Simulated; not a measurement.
In DFT-r²SCAN with PAW potentials, CuAu in the L1₀ or tetragonal B2 structure (P4/mmm) relaxes to a = 2.880 Å, c = 3.503 Å. Against the elements it lies at -0.058 eV/atom, with no fitted shifts.

Electronic character: metallic (no gap).

Measured, for comparison: a (Å) 2.800 [temperature not stated; as given in Niraj K. Nepal, Santosh Adhikari, Jefferson E. Bates et al., Physical review. B. (2019), arXiv:1905.09348] against 2.880; c (Å) 3.670 [temperature not stated; as given in arXiv:1607.02532] against 3.503; ΔH_f (eV/atom) -0.09 [room temperature; 320 K; as given in Niraj K. Nepal, Santosh Adhikari, Jefferson E. Bates et al., Physical review. B. (2019), arXiv:1905.09348] against -0.06. The calculation is for a static lattice.

Its axis ratio c/a = 1.22 departs by over 6 % from that of the usual cell of this phase: another minimum, or an error of the functional. The r²SCAN relaxation kept the symmetry of its start; its stability against distortions is not shown here. The run is not spin-polarised. Axis ratios of metals converge slowly with the k-mesh, so a and c are less sure than the volume. The references are the lowest solids computed at this level, not always the standard phases. Scalar-relativistic: spin–orbit coupling is off unless named, which matters more the heavier the elements.

Potentials: the later of the program's two PAW sets.
